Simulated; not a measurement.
# AlH4+ (singlet): wB97X-V, wB97M-V, B2PLYP over a scan of the scale of all distances, cc-pVDZ, part 2 of 3

Gaussian basis; cc-pVDZ, all electrons in the functionals, frozen cores in the correlation of double hybrids and RPA. Earlier steps stand in the parts before.

### 13 wB97M-V, 1.312

in.yaml reads:

```yaml
crystal:
  periodic: [false, false, false]
  atoms:
    - {symbol: Al, position_ang: [0.000000, 0.000000, -0.155629]}
    - {symbol: H, position_ang: [0.000000, -0.504847, 2.522229]}
    - {symbol: H, position_ang: [0.000000, 0.504850, 2.522229]}
    - {symbol: H, position_ang: [0.000000, 2.016458, -0.439220]}
    - {symbol: H, position_ang: [0.000000, -2.016459, -0.439218]}
basis:
  gaussian: {orbitals: cc-pVDZ}
total_charge: 1
magnetization: {spin_polarized: true, initial_magnetization: 0}
hamiltonian: {xc: {name: wB97M-V}}
output: {orbitals: {seedname: orbitals}}
```

The run is started by

```
$ dft run in.yaml --threads 1 --pin off --events-out ev --progress --plain --max-ram 2393MiB
```

Standard output:

```text
Functional definition: wB97M-V
  name "wB97M-V"
  cite "Mardirossian & Head-Gordon, J. Chem. Phys. 144, 214110 (2016) doi:10.1063/1.4952647"
  cite "Becke, J. Chem. Phys. 107, 8554 (1997) doi:10.1063/1.475007"
  cite "Vydrov & Van Voorhis, J. Chem. Phys. 133, 244103 (2010) doi:10.1063/1.3521275"
  # Of w^i u^j: cxij and so on, Table III.
  parameter omega = 0.3/bohr
  parameter cx = 0.15
  parameter cx01 = 1.007
  parameter cx10 = 0.259
  parameter css00 = 0.443
  parameter css04 = -1.437
  parameter css10 = -4.535
  parameter css20 = -3.390
  parameter css43 = 4.278
  parameter cos00 = 1.000
  parameter cos10 = 1.358
  parameter cos20 = 2.924
  parameter cos21 = -8.812
  parameter cos60 = -1.390
  parameter cos61 = 9.142
  parameter b = 6.0
  parameter c = 0.01
  gx(w, u) = 1 - cx + cx01*u + cx10*w
  gss(w, u) = css00 + css04*u^4 + css10*w + css20*w^2 + css43*w^4*u^3
  gos(w, u) = cos00 + cos10*w + (cos20 + cos21*u)*w^2 + (cos60 + cos61*u)*w^6
  exchange = spin_sum(e_x_unif_sr(omega)*gx(b97_w, b97_u_x)) + cx*exact_x_sr(omega) + exact_x_lr(omega)
  correlation = spin_sum(e_c_pw_mod_same_spin*gss(b97_w, b97_u_same))
      + integral(e_c_pw_mod_opposite_spin*gos(b97_w_opposite, b97_u_opposite)) + vv10(b, c)
353 factors; integrals over basis functions are off by at most 1.4e-3 eV
146 factors; integrals over basis functions are off by at most 1.6e-5 eV
mean field evaluation 1: about -6648.5376 eV, gradient 4.0e0 eV
mean field evaluation 2: about -6648.7511 eV, gradient 9.5e-1 eV
mean field evaluation 4: about -6648.7645 eV, gradient 3.0e-1 eV
mean field evaluation 8: about -6648.7665 eV, gradient 1.0e-3 eV
mean field evaluation 16: about -6648.7265 eV, gradient 5.4e-1 eV
mean field -6648.76649185 eV, -244.3376618796 hartree, gradient 2.8e-5 eV, S^2 0.000000; 1 other end points of the search recorded, 0 dependent functions left out
reference -6648.76653726 eV, -244.3376635484 hartree; 8, 8 occupied and 30, 30 virtual orbitals, 353 factors
Total energy: -6648.76653726 eV, -244.3376635484 hartree
```

Wall time 3 s (1 thread of Arm Neoverse V2, shared host).

From the report: ⟨S²⟩ of the determinant 0.000 (pure singlet: 0.00).

From 1.000: +2.776 eV.

### 14 wB97M-V, 1.517

in.yaml reads:

```yaml
crystal:
  periodic: [false, false, false]
  atoms:
    - {symbol: Al, position_ang: [0.000000, 0.000000, -0.179946]}
    - {symbol: H, position_ang: [0.000000, -0.583729, 2.916328]}
    - {symbol: H, position_ang: [0.000000, 0.583732, 2.916327]}
    - {symbol: H, position_ang: [0.000000, 2.331530, -0.507849]}
    - {symbol: H, position_ang: [0.000000, -2.331531, -0.507846]}
basis:
  gaussian: {orbitals: cc-pVDZ}
total_charge: 1
magnetization: {spin_polarized: true, initial_magnetization: 0}
hamiltonian: {xc: {name: wB97M-V}}
output: {orbitals: {seedname: orbitals}}
```

Same command.

Standard output:

```text
Functional definition: wB97M-V
  name "wB97M-V"
  cite "Mardirossian & Head-Gordon, J. Chem. Phys. 144, 214110 (2016) doi:10.1063/1.4952647"
  cite "Becke, J. Chem. Phys. 107, 8554 (1997) doi:10.1063/1.475007"
  cite "Vydrov & Van Voorhis, J. Chem. Phys. 133, 244103 (2010) doi:10.1063/1.3521275"
  # Of w^i u^j: cxij and so on, Table III.
  parameter omega = 0.3/bohr
  parameter cx = 0.15
  parameter cx01 = 1.007
  parameter cx10 = 0.259
  parameter css00 = 0.443
  parameter css04 = -1.437
  parameter css10 = -4.535
  parameter css20 = -3.390
  parameter css43 = 4.278
  parameter cos00 = 1.000
  parameter cos10 = 1.358
  parameter cos20 = 2.924
  parameter cos21 = -8.812
  parameter cos60 = -1.390
  parameter cos61 = 9.142
  parameter b = 6.0
  parameter c = 0.01
  gx(w, u) = 1 - cx + cx01*u + cx10*w
  gss(w, u) = css00 + css04*u^4 + css10*w + css20*w^2 + css43*w^4*u^3
  gos(w, u) = cos00 + cos10*w + (cos20 + cos21*u)*w^2 + (cos60 + cos61*u)*w^6
  exchange = spin_sum(e_x_unif_sr(omega)*gx(b97_w, b97_u_x)) + cx*exact_x_sr(omega) + exact_x_lr(omega)
  correlation = spin_sum(e_c_pw_mod_same_spin*gss(b97_w, b97_u_same))
      + integral(e_c_pw_mod_opposite_spin*gos(b97_w_opposite, b97_u_opposite)) + vv10(b, c)
355 factors; integrals over basis functions are off by at most 1.2e-3 eV
146 factors; integrals over basis functions are off by at most 2.0e-5 eV
mean field evaluation 1: about -6645.8020 eV, gradient 3.6e0 eV
mean field evaluation 2: about -6646.0216 eV, gradient 1.0e0 eV
mean field evaluation 4: about -6646.0472 eV, gradient 8.7e-2 eV
mean field evaluation 8: about -6646.0442 eV, gradient 1.5e-3 eV
mean field evaluation 16: about -6646.4592 eV, gradient 1.1e-1 eV
mean field evaluation 32: about -6646.4590 eV, gradient 1.4e-2 eV
mean field evaluation 64: about -6643.1379 eV, gradient 9.2e0 eV
mean field -6646.45899402 eV, -244.2528628985 hartree, gradient 1.1e-5 eV, S^2 0.754011; 5 other end points of the search recorded, 0 dependent functions left out
reference -6646.45903920 eV, -244.2528645590 hartree; 8, 8 occupied and 30, 30 virtual orbitals, 355 factors
Total energy: -6646.45903920 eV, -244.2528645590 hartree
```

It took 10 s on 1 thread of Arm Neoverse V2, shared host.

From the report: ⟨S²⟩ of the determinant 0.754 (pure singlet: 0.00). The determinant is far from a pure spin state, so its energy mixes those of several spin states (harmless only where they are near-degenerate, as at dissociation).

From 1.000: +5.083 eV.

### 15 wB97M-V, 1.765

in.yaml reads:

```yaml
crystal:
  periodic: [false, false, false]
  atoms:
    - {symbol: Al, position_ang: [0.000000, 0.000000, -0.209363]}
    - {symbol: H, position_ang: [0.000000, -0.679158, 3.393091]}
    - {symbol: H, position_ang: [0.000000, 0.679161, 3.393090]}
    - {symbol: H, position_ang: [0.000000, 2.712690, -0.590872]}
    - {symbol: H, position_ang: [0.000000, -2.712691, -0.590869]}
basis:
  gaussian: {orbitals: cc-pVDZ}
total_charge: 1
magnetization: {spin_polarized: true, initial_magnetization: 0}
hamiltonian: {xc: {name: wB97M-V}}
output: {orbitals: {seedname: orbitals}}
```

Same command.

Standard output:

```text
Functional definition: wB97M-V
  name "wB97M-V"
  cite "Mardirossian & Head-Gordon, J. Chem. Phys. 144, 214110 (2016) doi:10.1063/1.4952647"
  cite "Becke, J. Chem. Phys. 107, 8554 (1997) doi:10.1063/1.475007"
  cite "Vydrov & Van Voorhis, J. Chem. Phys. 133, 244103 (2010) doi:10.1063/1.3521275"
  # Of w^i u^j: cxij and so on, Table III.
  parameter omega = 0.3/bohr
  parameter cx = 0.15
  parameter cx01 = 1.007
  parameter cx10 = 0.259
  parameter css00 = 0.443
  parameter css04 = -1.437
  parameter css10 = -4.535
  parameter css20 = -3.390
  parameter css43 = 4.278
  parameter cos00 = 1.000
  parameter cos10 = 1.358
  parameter cos20 = 2.924
  parameter cos21 = -8.812
  parameter cos60 = -1.390
  parameter cos61 = 9.142
  parameter b = 6.0
  parameter c = 0.01
  gx(w, u) = 1 - cx + cx01*u + cx10*w
  gss(w, u) = css00 + css04*u^4 + css10*w + css20*w^2 + css43*w^4*u^3
  gos(w, u) = cos00 + cos10*w + (cos20 + cos21*u)*w^2 + (cos60 + cos61*u)*w^6
  exchange = spin_sum(e_x_unif_sr(omega)*gx(b97_w, b97_u_x)) + cx*exact_x_sr(omega) + exact_x_lr(omega)
  correlation = spin_sum(e_c_pw_mod_same_spin*gss(b97_w, b97_u_same))
      + integral(e_c_pw_mod_opposite_spin*gos(b97_w_opposite, b97_u_opposite)) + vv10(b, c)
355 factors; integrals over basis functions are off by at most 7.3e-4 eV
146 factors; integrals over basis functions are off by at most 2.5e-5 eV
mean field evaluation 1: about -6642.9680 eV, gradient 3.1e0 eV
mean field evaluation 2: about -6643.1714 eV, gradient 9.6e-1 eV
mean field evaluation 4: about -6643.2063 eV, gradient 1.2e-1 eV
mean field evaluation 8: about -6643.2049 eV, gradient 1.8e-3 eV
mean field evaluation 16: about -6644.7030 eV, gradient 2.2e0 eV
mean field evaluation 32: about -6645.0486 eV, gradient 2.6e-2 eV
mean field -6645.04865508 eV, -244.2010338985 hartree, gradient 2.4e-5 eV, S^2 0.981348; 6 other end points of the search recorded, 0 dependent functions left out
reference -6645.04870192 eV, -244.2010356200 hartree; 8, 8 occupied and 30, 30 virtual orbitals, 355 factors
Total energy: -6645.04870192 eV, -244.2010356200 hartree
```

It took 12 s on 1 thread of Arm Neoverse V2, shared host.

From the report: ⟨S²⟩ of the determinant 0.981 (pure singlet: 0.00). The determinant is far from a pure spin state, so its energy mixes those of several spin states (harmless only where they are near-degenerate, as at dissociation).

From 1.000: +6.494 eV.

### 16 wB97M-V, 1.962

in.yaml reads:

```yaml
crystal:
  periodic: [false, false, false]
  atoms:
    - {symbol: Al, position_ang: [0.000000, 0.000000, -0.232731]}
    - {symbol: H, position_ang: [0.000000, -0.754962, 3.771809]}
    - {symbol: H, position_ang: [0.000000, 0.754966, 3.771809]}
    - {symbol: H, position_ang: [0.000000, 3.015466, -0.656822]}
    - {symbol: H, position_ang: [0.000000, -3.015467, -0.656819]}
basis:
  gaussian: {orbitals: cc-pVDZ}
total_charge: 1
magnetization: {spin_polarized: true, initial_magnetization: 0}
hamiltonian: {xc: {name: wB97M-V}}
output: {orbitals: {seedname: orbitals}}
```

The command is unchanged.

Standard output:

```text
Functional definition: wB97M-V
  name "wB97M-V"
  cite "Mardirossian & Head-Gordon, J. Chem. Phys. 144, 214110 (2016) doi:10.1063/1.4952647"
  cite "Becke, J. Chem. Phys. 107, 8554 (1997) doi:10.1063/1.475007"
  cite "Vydrov & Van Voorhis, J. Chem. Phys. 133, 244103 (2010) doi:10.1063/1.3521275"
  # Of w^i u^j: cxij and so on, Table III.
  parameter omega = 0.3/bohr
  parameter cx = 0.15
  parameter cx01 = 1.007
  parameter cx10 = 0.259
  parameter css00 = 0.443
  parameter css04 = -1.437
  parameter css10 = -4.535
  parameter css20 = -3.390
  parameter css43 = 4.278
  parameter cos00 = 1.000
  parameter cos10 = 1.358
  parameter cos20 = 2.924
  parameter cos21 = -8.812
  parameter cos60 = -1.390
  parameter cos61 = 9.142
  parameter b = 6.0
  parameter c = 0.01
  gx(w, u) = 1 - cx + cx01*u + cx10*w
  gss(w, u) = css00 + css04*u^4 + css10*w + css20*w^2 + css43*w^4*u^3
  gos(w, u) = cos00 + cos10*w + (cos20 + cos21*u)*w^2 + (cos60 + cos61*u)*w^6
  exchange = spin_sum(e_x_unif_sr(omega)*gx(b97_w, b97_u_x)) + cx*exact_x_sr(omega) + exact_x_lr(omega)
  correlation = spin_sum(e_c_pw_mod_same_spin*gss(b97_w, b97_u_same))
      + integral(e_c_pw_mod_opposite_spin*gos(b97_w_opposite, b97_u_opposite)) + vv10(b, c)
353 factors; integrals over basis functions are off by at most 1.4e-3 eV
146 factors; integrals over basis functions are off by at most 3.0e-5 eV
mean field evaluation 1: about -6641.2247 eV, gradient 2.8e0 eV
mean field evaluation 2: about -6641.4117 eV, gradient 8.7e-1 eV
mean field evaluation 4: about -6641.4455 eV, gradient 1.4e-1 eV
mean field evaluation 8: about -6641.4453 eV, gradient 2.3e-3 eV
mean field evaluation 16: about -6643.5828 eV, gradient 3.4e0 eV
mean field evaluation 32: about -6644.2218 eV, gradient 7.5e-1 eV
mean field evaluation 64: about -6644.2295 eV, gradient 3.3e-6 eV
mean field -6644.22948071 eV, -244.1709297957 hartree, gradient 3.3e-6 eV, S^2 0.996475; 6 other end points of the search recorded, 0 dependent functions left out
reference -6644.22952940 eV, -244.1709315849 hartree; 8, 8 occupied and 30, 30 virtual orbitals, 353 factors
Total energy: -6644.22952940 eV, -244.1709315849 hartree
```

Run time: 13 s. Hardware: 1 thread of Arm Neoverse V2, shared host.

From the report: ⟨S²⟩ of the determinant 0.996 (pure singlet: 0.00). The determinant is far from a pure spin state, so its energy mixes those of several spin states (harmless only where they are near-degenerate, as at dissociation).

From 1.000: +7.313 eV.

### 17 wB97M-V, 2.358

in.yaml reads:

```yaml
crystal:
  periodic: [false, false, false]
  atoms:
    - {symbol: Al, position_ang: [0.000000, 0.000000, -0.279704]}
    - {symbol: H, position_ang: [0.000000, -0.907340, 4.533092]}
    - {symbol: H, position_ang: [0.000000, 0.907344, 4.533091]}
    - {symbol: H, position_ang: [0.000000, 3.624092, -0.789391]}
    - {symbol: H, position_ang: [0.000000, -3.624093, -0.789388]}
basis:
  gaussian: {orbitals: cc-pVDZ}
total_charge: 1
magnetization: {spin_polarized: true, initial_magnetization: 0}
hamiltonian: {xc: {name: wB97M-V}}
output: {forces: true, orbitals: {seedname: orbitals}}
```

Same command.

Standard output:

```text
Functional definition: wB97M-V
  name "wB97M-V"
  cite "Mardirossian & Head-Gordon, J. Chem. Phys. 144, 214110 (2016) doi:10.1063/1.4952647"
  cite "Becke, J. Chem. Phys. 107, 8554 (1997) doi:10.1063/1.475007"
  cite "Vydrov & Van Voorhis, J. Chem. Phys. 133, 244103 (2010) doi:10.1063/1.3521275"
  # Of w^i u^j: cxij and so on, Table III.
  parameter omega = 0.3/bohr
  parameter cx = 0.15
  parameter cx01 = 1.007
  parameter cx10 = 0.259
  parameter css00 = 0.443
  parameter css04 = -1.437
  parameter css10 = -4.535
  parameter css20 = -3.390
  parameter css43 = 4.278
  parameter cos00 = 1.000
  parameter cos10 = 1.358
  parameter cos20 = 2.924
  parameter cos21 = -8.812
  parameter cos60 = -1.390
  parameter cos61 = 9.142
  parameter b = 6.0
  parameter c = 0.01
  gx(w, u) = 1 - cx + cx01*u + cx10*w
  gss(w, u) = css00 + css04*u^4 + css10*w + css20*w^2 + css43*w^4*u^3
  gos(w, u) = cos00 + cos10*w + (cos20 + cos21*u)*w^2 + (cos60 + cos61*u)*w^6
  exchange = spin_sum(e_x_unif_sr(omega)*gx(b97_w, b97_u_x)) + cx*exact_x_sr(omega) + exact_x_lr(omega)
  correlation = spin_sum(e_c_pw_mod_same_spin*gss(b97_w, b97_u_same))
      + integral(e_c_pw_mod_opposite_spin*gos(b97_w_opposite, b97_u_opposite)) + vv10(b, c)
354 factors; integrals over basis functions are off by at most 1.2e-3 eV
146 factors; integrals over basis functions are off by at most 6.5e-5 eV
mean field evaluation 1: about -6638.8003 eV, gradient 2.5e0 eV
mean field evaluation 2: about -6638.9832 eV, gradient 6.5e-1 eV
mean field evaluation 4: about -6638.9985 eV, gradient 2.9e-1 eV
mean field evaluation 8: about -6639.0046 eV, gradient 3.1e-2 eV
mean field evaluation 16: about -6639.6211 eV, gradient 3.9e0 eV
mean field evaluation 32: about -6643.1329 eV, gradient 2.1e-6 eV
mean field evaluation 64: about -6643.1329 eV, gradient 7.1e-4 eV
mean field -6643.13294696 eV, -244.1306329237 hartree, gradient 5.0e-6 eV, S^2 1.505605; 6 other end points of the search recorded, 0 dependent functions left out
the calculation of the forces begins
reference -6643.13300402 eV, -244.1306350205 hartree; 8, 8 occupied and 30, 30 virtual orbitals, 354 factors
Total energy: -6643.13300402 eV, -244.1306350205 hartree
Atom 0 at     0.000000     0.000000    -0.279704 Å, force    -0.000000    -0.000000     0.024657 eV/Å
Atom 1 at     0.000000    -0.907340     4.533092 Å, force    -0.000000     2.022199    -0.018047 eV/Å
Atom 2 at     0.000000     0.907344     4.533091 Å, force    -0.000000    -2.022199    -0.018046 eV/Å
Atom 3 at     0.000000     3.624092    -0.789391 Å, force    -0.000000    -0.037541     0.005718 eV/Å
Atom 4 at     0.000000    -3.624093    -0.789388 Å, force    -0.000000     0.037541     0.005718 eV/Å
Dipole moment:     0.000000     0.000000    -0.495891 e Å
```

Wall time 12 s (1 thread of Arm Neoverse V2, shared host).

From the report: ⟨S²⟩ of the determinant 1.506 (pure singlet: 0.00). The determinant is far from a pure spin state, so its energy mixes those of several spin states (harmless only where they are near-degenerate, as at dissociation).

From 1.000: +8.409 eV.

### 18 B2PLYP, 0.897

in.yaml reads:

```yaml
crystal:
  periodic: [false, false, false]
  atoms:
    - {symbol: Al, position_ang: [0.000000, 0.000000, -0.106402]}
    - {symbol: H, position_ang: [0.000000, -0.345158, 1.724420]}
    - {symbol: H, position_ang: [0.000000, 0.345160, 1.724420]}
    - {symbol: H, position_ang: [0.000000, 1.378631, -0.300290]}
    - {symbol: H, position_ang: [0.000000, -1.378631, -0.300289]}
basis:
  gaussian: {orbitals: cc-pVDZ}
total_charge: 1
hamiltonian: {xc: {name: B2PLYP}}
correlation: {electrons: outside_noble_gas}
```

Same command.

Standard output (excerpt; [...] marks lines left out):

```text
Functional definition: B2PLYP
  name "B2PLYP"
  cite "Grimme, J. Chem. Phys. 124, 034108 (2006) doi:10.1063/1.2148954"
  cite "Becke, Phys. Rev. A 38, 3098 (1988) doi:10.1103/PhysRevA.38.3098"
  cite "Lee, Yang & Parr, Phys. Rev. B 37, 785 (1988) doi:10.1103/PhysRevB.37.785"
[...]
350 factors; integrals over basis functions are off by at most 1.2e-3 eV
[...]
mean field -6647.63156289 eV, -244.2959540096 hartree, gradient 1.1e-6 eV, S^2 0.000000; 0 other end points of the search recorded, 0 dependent functions left out
5 core orbitals not correlated: weight in the atoms' cores, before any rotation towards them, 1.000 or more for the frozen orbitals, at most 0.000 for the correlated occupied ones
reference -6647.63169521 eV, -244.2959588723 hartree; 3, 3 occupied and 30, 30 virtual orbitals, 350 factors
second order -2.63660434 eV of doubles, -0.00000000 eV of singles
Total energy: -6648.34357838 eV, -244.3221200964 hartree
```

Wall time 0.57 s (1 thread of Arm Neoverse V2, shared host).

### 19 B2PLYP, 1.000

in.yaml reads:

```yaml
crystal:
  periodic: [false, false, false]
  atoms:
    - {symbol: Al, position_ang: [0.000000, 0.000000, -0.118619]}
    - {symbol: H, position_ang: [0.000000, -0.384792, 1.922431]}
    - {symbol: H, position_ang: [0.000000, 0.384794, 1.922430]}
    - {symbol: H, position_ang: [0.000000, 1.536935, -0.334772]}
    - {symbol: H, position_ang: [0.000000, -1.536935, -0.334770]}
basis:
  gaussian: {orbitals: cc-pVDZ}
total_charge: 1
hamiltonian: {xc: {name: B2PLYP}}
correlation: {electrons: outside_noble_gas}
```

Same command.

Standard output (excerpt; [...] marks lines left out):

```text
Functional definition: B2PLYP
  name "B2PLYP"
  cite "Grimme, J. Chem. Phys. 124, 034108 (2006) doi:10.1063/1.2148954"
  cite "Becke, Phys. Rev. A 38, 3098 (1988) doi:10.1103/PhysRevA.38.3098"
  cite "Lee, Yang & Parr, Phys. Rev. B 37, 785 (1988) doi:10.1103/PhysRevB.37.785"
[...]
350 factors; integrals over basis functions are off by at most 1.6e-3 eV
[...]
mean field -6648.35877027 eV, -244.3226783881 hartree, gradient 1.4e-6 eV, S^2 0.000000; 0 other end points of the search recorded, 0 dependent functions left out
5 core orbitals not correlated: weight in the atoms' cores, before any rotation towards them, 1.000 or more for the frozen orbitals, at most 0.000 for the correlated occupied ones
reference -6648.35890597 eV, -244.3226833747 hartree; 3, 3 occupied and 30, 30 virtual orbitals, 350 factors
second order -2.68685586 eV of doubles, -0.00000000 eV of singles
Total energy: -6649.08435705 eV, -244.3493432103 hartree
```

Wall time 0.6 s (1 thread of Arm Neoverse V2, shared host).

### 20 B2PLYP, 1.123

in.yaml reads:

```yaml
crystal:
  periodic: [false, false, false]
  atoms:
    - {symbol: Al, position_ang: [0.000000, 0.000000, -0.133209]}
    - {symbol: H, position_ang: [0.000000, -0.432121, 2.158890]}
    - {symbol: H, position_ang: [0.000000, 0.432124, 2.158889]}
    - {symbol: H, position_ang: [0.000000, 1.725978, -0.375949]}
    - {symbol: H, position_ang: [0.000000, -1.725978, -0.375947]}
basis:
  gaussian: {orbitals: cc-pVDZ}
total_charge: 1
hamiltonian: {xc: {name: B2PLYP}}
correlation: {electrons: outside_noble_gas}
```

Launched as before.

Standard output (excerpt; [...] marks lines left out):

```text
Functional definition: B2PLYP
  name "B2PLYP"
  cite "Grimme, J. Chem. Phys. 124, 034108 (2006) doi:10.1063/1.2148954"
  cite "Becke, Phys. Rev. A 38, 3098 (1988) doi:10.1103/PhysRevA.38.3098"
  cite "Lee, Yang & Parr, Phys. Rev. B 37, 785 (1988) doi:10.1103/PhysRevB.37.785"
[...]
352 factors; integrals over basis functions are off by at most 1.2e-3 eV
[...]
mean field -6647.74808460 eV, -244.3002361037 hartree, gradient 2.1e-6 eV, S^2 0.000000; 0 other end points of the search recorded, 0 dependent functions left out
5 core orbitals not correlated: weight in the atoms' cores, before any rotation towards them, 1.000 or more for the frozen orbitals, at most 0.000 for the correlated occupied ones
reference -6647.74822480 eV, -244.3002412558 hartree; 3, 3 occupied and 30, 30 virtual orbitals, 352 factors
second order -2.80741274 eV of doubles, -0.00000000 eV of singles
Total energy: -6648.50622624 eV, -244.3280972949 hartree
```

It took 0.57 s on 1 thread of Arm Neoverse V2, shared host.

From 1.000: +0.578 eV.

### 21 B2PLYP, 1.312

in.yaml reads:

```yaml
crystal:
  periodic: [false, false, false]
  atoms:
    - {symbol: Al, position_ang: [0.000000, 0.000000, -0.155629]}
    - {symbol: H, position_ang: [0.000000, -0.504847, 2.522229]}
    - {symbol: H, position_ang: [0.000000, 0.504850, 2.522229]}
    - {symbol: H, position_ang: [0.000000, 2.016458, -0.439220]}
    - {symbol: H, position_ang: [0.000000, -2.016459, -0.439218]}
basis:
  gaussian: {orbitals: cc-pVDZ}
total_charge: 1
magnetization: {spin_polarized: true, initial_magnetization: 0}
hamiltonian: {xc: {name: B2PLYP}}
correlation: {electrons: outside_noble_gas}
```

Same command.

Standard output (excerpt; [...] marks lines left out):

```text
Functional definition: B2PLYP
  name "B2PLYP"
  cite "Grimme, J. Chem. Phys. 124, 034108 (2006) doi:10.1063/1.2148954"
  cite "Becke, Phys. Rev. A 38, 3098 (1988) doi:10.1103/PhysRevA.38.3098"
  cite "Lee, Yang & Parr, Phys. Rev. B 37, 785 (1988) doi:10.1103/PhysRevB.37.785"
[...]
353 factors; integrals over basis functions are off by at most 1.4e-3 eV
[...]
mean field -6645.49313467 eV, -244.2173682222 hartree, gradient 2.3e-7 eV, S^2 0.033389; 4 other end points of the search recorded, 0 dependent functions left out
5 core orbitals not correlated: weight in the atoms' cores, before any rotation towards them, 1.000 or more for the frozen orbitals, at most 0.000 for the correlated occupied ones
reference -6645.49328308 eV, -244.2173736762 hartree; 3, 3 occupied and 30, 30 virtual orbitals, 353 factors
second order -3.09855670 eV of doubles, -0.00000000 eV of singles
Total energy: -6646.32989339 eV, -244.2481185381 hartree
```

Run time: 2.8 s. Hardware: 1 thread of Arm Neoverse V2, shared host.

From the report: ⟨S²⟩ of the determinant 0.033 (pure singlet: 0.00).

From 1.000: +2.754 eV.

[end of part 2 of 3]
